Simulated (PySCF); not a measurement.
# A workflow on BH (SMILES [BH])

We compute a geometry optimisation (OLYP/aug-cc-pVQZ), then vibrational wavenumbers, then the energy (CCSD(T)/LANL2DZ), then the vertical excitations (TDA-rSCAN/STO-6G) of BH. The job is set up through a Python script.

The calculation is run with PySCF 2.14.0.

**Measured values to compare with.**

Huber and Herzberg, Constants of Diatomic Molecules quotes, for the gas: bond length 1.2324 Å; harmonic wavenumber 2366.9 cm⁻¹.

How close the calculation comes is told below.

**1. The structure to begin with**

BH has 2 atoms, charge 0, and is taken as a singlet. As SMILES, `[BH]`. All atoms were displaced at random from a relaxed shape. The run starts from this shape.

Bond lengths: B1–H2 1.402 Å.

**2. A geometry optimisation at OLYP/aug-cc-pVQZ (sfX2C, density fitting with aug-cc-pvtz-jkfit) (run 1)**

File run.py:

```python
from pyscf import gto, dft
from pyscf.geomopt.geometric_solver import kernel as optimise

system = gto.M(
    atom=[
    ('B', (-0.040112, -0.005133, -0.096357)),
    ('H', (0.079114, 0.103230, 1.296447)),
],
    max_memory=1860,
    basis='aug-cc-pvqz',
    verbose=3,
    charge=0,
)

mf = dft.RKS(system)
mf.xc = 'olyp'
mf = mf.sfx2c1e()
mf = mf.density_fit(auxbasis='aug-cc-pvtz-jkfit')
converged, mol_eq = optimise(mf, maxsteps=100)
print('converged:', converged)
print(mol_eq.tostring())

mf.reset(mol_eq)
system = mol_eq
mf.kernel()
energy = mf.e_tot
print(f'total energy: {energy:.8f} hartree')
```

Command:

```
$ OMP_NUM_THREADS=1 python run.py
```

Standard output:

```text
maxiter                   100
[... 19 lines left out ...]
> Will converge when all 5 criteria are reached:
[... 15 lines left out ...]
converged SCF energy = -25.286353283219
[... 14 lines left out ...]
converged SCF energy = -25.2916562032753
[... 29 lines left out ...]
converged SCF energy = -25.2920116084457
[... 23 lines left out ...]
Converged! =D
[... 1 line left out ...]
converged: True
B          -0.03366628        0.00072559       -0.02103461
H           0.07268093        0.09738130        1.22113359
converged SCF energy = -25.2920120397904
total energy: -25.29201204 hartree
```

It took 35 s on 1 thread of Intel Xeon at 2.50GHz (Skylake/Cascade Lake), shared host; peak memory 0.47 GiB.

Steps, from the record of the run:

| step | energy from the first frame kept (eV) | largest force (eV/Å) |
| --- | --- | --- |
| 0 | 0.0000 | 1.7902 |
| 1 | -0.1443 | 0.6104 |
| 2 | -0.1523 | 0.2355 |
| 3 | -0.1540 | 0.0201 |
| 4 | -0.1540 | 0.0008 |

After the run. Bond lengths: B1–H2 1.250 Å.

**3. The harmonic vibrations at OLYP/aug-cc-pVQZ (sfX2C, density fitting with aug-cc-pvtz-jkfit) (run 2)**

File calc.py:

```python
import numpy
from pyscf import gto, dft, symm
from pyscf.hessian import thermo

mol = gto.M(
    atom=[
    ('B', (0.000000, 0.000000, -0.625227)),
    ('H', (0.000000, 0.000000, 0.625227)),
],
    verbose=3,
    basis='aug-cc-pvqz',
    spin=0,
    max_memory=1860,
)

mf = dft.RKS(mol)
mf.xc = 'olyp'
mf = mf.sfx2c1e()
mf = mf.density_fit(auxbasis='aug-cc-pvtz-jkfit')
mf.kernel()

etot = mf.e_tot
print('Final energy', etot)
hess = mf.Hessian().kernel()
modes = thermo.harmonic_analysis(mol, hess)
print('frequencies (1/cm)', numpy.round(modes['freq_wavenumber'], 1))
symm.geom.TOLERANCE = 1e-3  # for the symmetry number
th = thermo.thermo(mf, modes['freq_au'], 1200, 101325)
thermo.dump_thermo(mol, th)
```

Command:

```
$ OMP_NUM_THREADS=1 python calc.py
```

Standard output:

```text
converged SCF energy = -25.2920119442564
Final energy -25.29201194425636
frequencies (1/cm) [2251.6]
temperature 1200.0000 [K]
pressure 101325.00 [Pa]
Rotational constants [GHz] inf 350.54156 350.54156
Symmetry number 1
Zero-point energy (ZPE) 0.00513 [Eh]   13467.304 [J/mol]
                           tot       elec      trans        rot        vib
Entropy [J/mol/K]       214.482      0.000    168.491     43.795      2.197
Cv [J/mol/K]             25.469      0.000     12.472      8.314      4.682
Cp [J/mol/K]             33.783      0.000     20.786      8.314      4.682
Internal energy [J/mol]                     14966.028   9977.352  15408.760
Internal energy [Eh]   -25.27664  -25.29201
Enthalpy [J/mol]                            24943.380   9977.352  15408.760
Enthalpy [Eh]          -25.27284
Gibbs free energy [J/mol]                  -177245.225 -42576.445  12772.870
Gibbs free energy [Eh] -25.37087
```

Run time: 34 s. Hardware: 1 thread of Intel Xeon at 2.50GHz (Skylake/Cascade Lake), shared host; peak memory 0.66 GiB.

**4. A single-point energy at CCSD(T)/LANL2DZ (run 3)**

File mol.xyz:

```xyz
2

B     -0.033666     0.000726    -0.021035
H      0.072681     0.097381     1.221134
```

File run.py:

```python
# borane(1)
from pyscf import gto, scf, cc

system = gto.M(
    atom='mol.xyz',
    basis='lanl2dz',
    verbose=3,
    max_memory=1860,
)

mf = scf.RHF(system)
mf.kernel()

mycc = cc.CCSD(mf, frozen=1)
mycc.kernel()
e_t = mycc.ccsd_t()
e_final = mycc.e_tot + e_t
print(f'total energy: {e_final:.8f} hartree')
mf.analyze()
```

Command:

```
$ OMP_NUM_THREADS=1 python run.py
```

Standard output:

```text
converged SCF energy = -25.1136881898373
E(CCSD) = -25.17336730809707  E_corr = -0.05967911825977182
CCSD(T) correction = -0.000493808261327
total energy: -25.17386112 hartree
**** MO energy ****
MO #1   energy= -7.69897041439762  occ= 2
MO #2   energy= -0.651086289851894 occ= 2
MO #3   energy= -0.341383201280216 occ= 2
MO #4   energy= 0.0460213402263224 occ= 0
MO #5   energy= 0.046021340226323  occ= 0
MO #6   energy= 0.230397617683498  occ= 0
MO #7   energy= 0.34886075058314   occ= 0
MO #8   energy= 0.348860750583145  occ= 0
MO #9   energy= 0.386864255844266  occ= 0
MO #10  energy= 0.505061282436507  occ= 0
MO #11  energy= 1.32331283990446   occ= 0
 ** Mulliken atomic charges  **
charge of    0B =      0.02264
charge of    1H =     -0.02264
Dipole moment(X, Y, Z, Debye):  0.16726,  0.15201,  1.95360
```

It took 1.9 s on 1 thread of Intel Xeon at 2.50GHz (Skylake/Cascade Lake), shared host; peak memory 0.12 GiB.

**5. The vertical excitations at TDA-rSCAN/STO-6G (density fitting with aug-cc-pvtz-jkfit, spin of roots singlet) (run 4)**

mol.xyz is that of step 4.

File input.py:

```python
from pyscf import gto, dft, tdscf

mol = gto.M(
    atom='mol.xyz',
    charge=0,
    basis='sto-6g',
    max_memory=1860,
    verbose=4,
)

mf = dft.RKS(mol, xc='rscan')
mf = mf.density_fit(auxbasis='aug-cc-pvtz-jkfit')
mf.kernel()

e_tot = mf.e_tot
print(f'total energy: {e_tot:.8f} hartree')

td = tdscf.TDA(mf)
td.nstates = 8
td.kernel()
td.analyze()
roots = td.e * 27.211386
osc = td.oscillator_strength()
print('state   eV      nm      f')
for i, (w, f) in enumerate(zip(roots, osc), 1):
    print('%3d %9.4f %8.1f %9.5f' % (i, w, 1239.842 / w, f))
```

Command:

```
$ OMP_NUM_THREADS=1 python input.py
```

Standard output:

```text
PySCF version 2.14.0

[... 58 lines left out ...]
converged SCF energy = -25.146943610669
total energy: -25.14694361 hartree
[... 32 lines left out ...]
** Transition electric dipole moments (AU) **
[... 7 lines left out ...]
** Transition velocity dipole moments (imaginary part, AU) **
[... 7 lines left out ...]
** Transition magnetic dipole moments (imaginary part, AU) **
state          X           Y           Z
  1        -0.9752     -0.6789      0.1363
  2        -0.6850      0.9803     -0.0176
  3        -0.3367      0.1456      0.0175
[... 4 lines of this table left out ...]
  8        -0.2134      0.3398     -0.0082
state   eV      nm      f
  1    3.9854    311.1   0.04670
  2    3.9857    311.1   0.04671
  3   12.0435    102.9   0.38526
[... 4 lines of this table left out ...]
  8  176.6196      7.0   0.14330
```

Run time: 2.7 s. Hardware: 1 thread of Intel Xeon at 2.50GHz (Skylake/Cascade Lake), shared host; peak memory 0.16 GiB.

The roots found:

| excited state | energy (eV) | strength |
| --- | --- | --- |
| 1 | 3.985 | 0.0467 |
| 2 | 3.986 | 0.0467 |
| 3 | 12.044 | 0.3853 |
| 4 | 12.044 | 0.3853 |
| 5 | 15.972 | 0.5293 |
| 6 | 25.435 | 0.9152 |
| 7 | 176.619 | 0.1433 |
| 8 | 176.620 | 0.1433 |

**6. What came out**

```
                                                                        quantity             value
                                run 1, OLYP/aug-cc-pVQZ: total energy at the end      -25.29201 Eh
                                          run 1, OLYP/aug-cc-pVQZ: dipole moment            1.44 D
                                            run 1, OLYP/aug-cc-pVQZ: HOMO energy          -5.47 eV
                                            run 1, OLYP/aug-cc-pVQZ: LUMO energy          -3.31 eV
                                          run 1, OLYP/aug-cc-pVQZ: HOMO–LUMO gap           2.16 eV
                                            run 1, OLYP/aug-cc-pVQZ: bond length           1.250 Å
                                    run 2, OLYP/aug-cc-pVQZ: harmonic wavenumber         2252 cm⁻¹
                                      run 2, OLYP/aug-cc-pVQZ: zero-point energy       13.5 kJ/mol
run 2, OLYP/aug-cc-pVQZ: ideal-gas entropy at 1200 K (symmetry number 1 as used)  51.3 cal/(mol K)
                                            run 3, CCSD(T)/LANL2DZ: total energy      -25.17386 Eh
                    run 3, CCSD(T)/LANL2DZ: dipole moment (Hartree–Fock density)            1.97 D
                     run 3, CCSD(T)/LANL2DZ: HOMO energy (Hartree–Fock orbitals)          -9.29 eV
                     run 3, CCSD(T)/LANL2DZ: LUMO energy (Hartree–Fock orbitals)           1.25 eV
                   run 3, CCSD(T)/LANL2DZ: HOMO–LUMO gap (Hartree–Fock orbitals)          10.54 eV
              run 3, CCSD(T)/LANL2DZ: correlation energy (1 core orbital frozen)         -60.2 mEh
                                          run 3, CCSD(T)/LANL2DZ: (T) correction         -0.49 mEh
                                           run 3, CCSD(T)/LANL2DZ: T1 diagnostic             0.012
                      run 4, TDA-rSCAN/STO-6G: ground-state or mean-field energy      -25.14694 Eh
                run 4, TDA-rSCAN/STO-6G: dipole moment (rSCAN Kohn–Sham density)            0.84 D
                 run 4, TDA-rSCAN/STO-6G: HOMO energy (rSCAN Kohn–Sham orbitals)          -2.21 eV
                 run 4, TDA-rSCAN/STO-6G: LUMO energy (rSCAN Kohn–Sham orbitals)           0.56 eV
               run 4, TDA-rSCAN/STO-6G: HOMO–LUMO gap (rSCAN Kohn–Sham orbitals)           2.77 eV
                       run 4, TDA-rSCAN/STO-6G: lowest singlet excitation energy           3.99 eV
```

In words: The optimisation (run 1, OLYP/aug-cc-pVQZ) took 4 steps and changed the energy by -0.154 eV. The one mode (run 2, OLYP/aug-cc-pVQZ) is real, so the shape is a minimum at this level. At OLYP/aug-cc-pVQZ: The measured harmonic wavenumber is 2367 cm⁻¹ (Huber and Herzberg, Constants of Diatomic Molecules); the computed value is 115 cm⁻¹ (5 %) too low. The triples (run 3, CCSD(T)/LANL2DZ) make up 0.8 % of the correlation energy. The brightest of the 8 transitions from the ground state lies at 25.44 eV (49 nm, f = 0.915); the lowest, at 3.99 eV, has f = 0.047. Excitation energies in a minimal basis are rough.
